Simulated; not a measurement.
## Computed properties of ScIr

ScIr:
```cif
data_IrSc
_chemical_formula_sum 'Sc1 Ir1'
_space_group_name_H-M_alt 'Pm-3m'
_space_group_IT_number 221
_space_group_name_Hall '-P 4 2 3'
_cell_length_a 3.21195
_cell_length_b 3.21195
_cell_length_c 3.21195
_cell_angle_alpha 90.000
_cell_angle_beta 90.000
_cell_angle_gamma 90.000
loop_
_atom_site_label
_atom_site_type_symbol
_atom_site_symmetry_multiplicity
_atom_site_Wyckoff_symbol
_atom_site_fract_x
_atom_site_fract_y
_atom_site_fract_z
_atom_site_occupancy
Sc1 Sc 1 b 0.50000 0.50000 0.50000 1
Ir1 Ir 1 a 0.00000 0.00000 0.00000 1
```

Space group Pm-3m (No. 221), CsCl type; conventional cell a = 3.212 Å, b = 3.212 Å, c = 3.212 Å, α = 90.00°, β = 90.00°, γ = 90.00°.

Method: r²SCAN in a plane-wave PAW code. Geometry: relaxed at this level of theory. Other levels are named where they apply.

### Cell and energy

| Item | Result |
|---|---|
| Volume per atom | 16.57 Å³ |
| Density | 11.89 g/cm³ |
| Formation energy from the elements (no fitted shifts) | -1146 meV/atom |

### Electronic structure

| Item | Result |
|---|---|
| Electronic character | metallic (no gap) |
| Density of states at the Fermi level | 0.14 states/eV per atom (mean over ±0.08 eV) |
| Gap with spin–orbit coupling | none (metallic) |

### Mechanics

| Item | Value |
|---|---|
| Bulk modulus (Birch–Murnaghan fit) | 180 GPa |
| Pressure derivative B′ | 4.4 |

### Charges

| Item | Result |
|---|---|
| Bader charges | Sc +1.64, Ir -1.64 e |

Measured values beside these (the calculation is for a static lattice, so differences also hold thermal and zero-point effects unless the basis says static lattice):

| quantity | measured | r²SCAN | basis and source |
|---|---|---|---|
| ΔH_f (eV/atom) | -0.93 | -1.15 | room temperature; 298 K; as given in Amanda Wang, Ryan Kingsbury, Matthew McDermott et al., Scientific Reports (2021), doi:10.1038/s41598-021-94550-5 |

The workflow started from an entry of the Crystallography Open Database (COD). Whether it is the stable phase at ambient conditions was not checked. The r²SCAN relaxation kept the symmetry of its start; its stability against distortions is not shown here. The run is not spin-polarised. The references are the lowest solids computed at this level, not always the standard phases. Scalar-relativistic: spin–orbit coupling is off unless named, which matters more the heavier the elements.

Potentials: the later of the program's two PAW sets.
